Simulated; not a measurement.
InSb (zinc blende, space group No. 216), plane-wave PAW LDA, all energies at zero smearing, with the estimated change up to a 700 eV cutoff added, with one set of potentials and settings (totals compare only within such a set). Cell of 2 atoms (1 In, 1 Sb): -11793.276 eV.

```
element              reference phase  E (eV/atom)
-------  ---------------------------  -----------
In       I4/mmm, 1 atoms in the cell   -5457.2167
Sb         R-3m, 2 atoms in the cell   -6335.8853
```

Formation energy per atom, worked out: (-11793.276 − 1×(-5457.2167) − 1×(-6335.8853))/2 = -0.087 eV/atom (-8 kJ per mol of atoms), at 0 K, without zero-point energy or fitted corrections.

Measured, for comparison: ΔH_f (eV/atom) -0.16 [room temperature; 298 K; as given in Yubo Zhang, Daniil A. Kitchaev, Julia Yang et al., npj Computational Materials (2018), doi:10.1038/s41524-018-0065-z] against -0.09. The calculation is for a static lattice.

Space group F-43m (zinc blende). Symmetry was held in the LDA relaxation; of distortions, only those at the zone centre were tested. The references are the lowest solids computed at this level, not always the standard phases. Spin–orbit coupling is left out wherever it is not named.

Potentials: the earlier of the program's two PAW sets. The files were generated under PBE; for other functionals the program regenerates the frozen cores, and for LDA and PBEsol the local potential too.
